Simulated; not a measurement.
In HSE06 in a plane-wave PAW code, InAs in the zinc blende structure (F-43m) relaxes to a = 6.108 Å. As has 4 nearest neighbours from 2.64 Å (tetrahedral); In has 4 nearest neighbours from 2.64 Å (tetrahedral).

It is gapped at this level: 0.36 eV (direct). The valence maximum lies at Γ and the conduction minimum at Γ.

The bulk modulus is 58.3 GPa. Bader charges are As -0.85, In +0.85 e.

Measured, for comparison: gap (eV) 0.44 [E0, Γ; static lattice; as given in arXiv:2302.06325] against 0.36 (no spin–orbit coupling); a (Å) 6.047 [static lattice; 0 K; as given in Daniel Mejia-Rodriguez, S. B. Trickey, Physical review. B. (2018), arXiv:1807.09216] against 6.108; B₀ (GPa) 58.6 [static lattice; 0 K; as given in Daniel Mejia-Rodriguez, S. B. Trickey, Physical review. B. (2018), arXiv:1807.09216] against 58.3. The calculation is for a static lattice.

The HSE06 relaxation kept the symmetry of its start. The hybrid was solved on a coarse mesh, the path and, where they were found, the r²SCAN edge points; its band edges are the extreme levels among these. Spin–orbit coupling is left out wherever it is not named.

Potentials: the later of the program's two PAW sets.
